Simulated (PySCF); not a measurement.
# hydrogen chloride: ΔSCF against reference XPS values

What was measured (core binding energies): Cl 2p3/2 of Cl1 207.22 eV [1]; Cl 2p3/2 of Cl1 207.39 eV [2]; Cl 1s of Cl1 2829.80 eV [6]; Cl 1s of Cl1 2829.80 eV [7]; Cl 1s of Cl1 2829.80 eV [8]. Sources and the comparison follow the method.

Hydrogen chloride, HCl.
Atom-mapped SMILES: `[ClH:1]`

Computed with PySCF 2.14.0, delta-SCF UKS SCAN, pcX-2 on the ionised atom, pcseg-1 elsewhere, spin-free X2C. Vertical ΔSCF values, vacuum level as zero.

```csv
atom,environment,level,this calculation (eV),reference (eV),difference (eV),source
Cl1,chlorine bonded to H,Cl 2p3/2,207.39,207.22,+0.17,[1]
Cl1,chlorine bonded to H,Cl 2p3/2,207.39,207.39,0.00,[2]
Cl1,chlorine bonded to H,Cl 1s,2830.00,2821.42,+8.58,[3]
Cl1,chlorine bonded to H,Cl 1s,2830.00,2821.43,+8.57,[4]
Cl1,chlorine bonded to H,Cl 1s,2830.00,2823.70,+6.30,[5]
Cl1,chlorine bonded to H,Cl 1s,2830.00,2829.80,+0.20,[6]
Cl1,chlorine bonded to H,Cl 1s,2830.00,2829.80,+0.20,[7]
Cl1,chlorine bonded to H,Cl 1s,2830.00,2829.80,+0.20,[8]
Cl1,chlorine bonded to H,Cl 1s,2830.00,2830.10,-0.10,[9]
```

[1] measured, gas; Jolly, Perry, The calculation of atomic charges by an electronegativity equalization procedure, LBL-2565 (Inorg. Chem. 1974, 13, 2686) Note: scanned preprint of 1974; its energy scale lies about 0.1-0.2 eV below the 1984 compilation (compare Si(CH3)4 105.82 with 105.96).
[2] measured, gas; Beach, A photoelectron spectroscopic study of bonding in inorganic and organometallic compounds, PhD thesis, LBL 1985
[3] computed, CVS-FCI/ACVTZ, gas; Reference energies for non-relativistic core ionization potentials, arXiv:2604.05920 Note: vertical, non-relativistic; basis ACVTZ (aug-cc-pCVXZ family as the paper defines it).
[4] computed, CVS-FCI/ACVQZ, gas; Reference energies for non-relativistic core ionization potentials, arXiv:2604.05920 Note: vertical, non-relativistic; basis ACVQZ (aug-cc-pCVXZ family as the paper defines it).
[5] computed, CVS-FCI/ACVDZ, gas; Reference energies for non-relativistic core ionization potentials, arXiv:2604.05920 Note: vertical, non-relativistic; basis ACVDZ (aug-cc-pCVXZ family as the paper defines it).
[6] measured, gas; Cunha, Hait, Kang, Mao, Head-Gordon, J. Phys. Chem. Lett. 2022, 13, 3438 (arXiv:2111.08405)
[7] measured, gas; Reference energies for non-relativistic core ionization potentials, arXiv:2604.05920
[8] measured, gas; Zheng, Zhang, Jin, Southworth, Cheng, Phys. Chem. Chem. Phys. 2022, 24, 13587
[9] computed, SFX2C-1e-ΔCCSD(T)/cc-pCVTZ-unc* + high-level relativistic corrections, gas; Zheng, Zhang, Jin, Southworth, Cheng, Phys. Chem. Chem. Phys. 2022, 24, 13587

Question: How well does this level of theory reproduce the measurements here?

Answer: Over the 3 different measured values (2 distinct lines) the mean signed difference is +0.12 eV, the mean unsigned one 0.12 eV and the largest 0.20 eV; the computed references in the table aren't counted. The calculation is vertical and has no vibrational structure, and measured positions depend on the energy calibration.

Spin–orbit coupling isn't in the SCF: each 2p doublet comes from a relaxed spin-free hole plus a matrix of the shell (mean-field spin–orbit coupling and the ground-state 2p splitting), with 2p3/2 averaged over its two sublevels. 2p1/2 minus 2p3/2 (ligand field included): Cl 1.66 eV. Geometry: GFN2-xTB; no solvent, vibrations or thermal averaging.

Run time: the PySCF run behind this (2 atoms in its input) took 1.3 s (wall time) on one thread (processor not recorded).
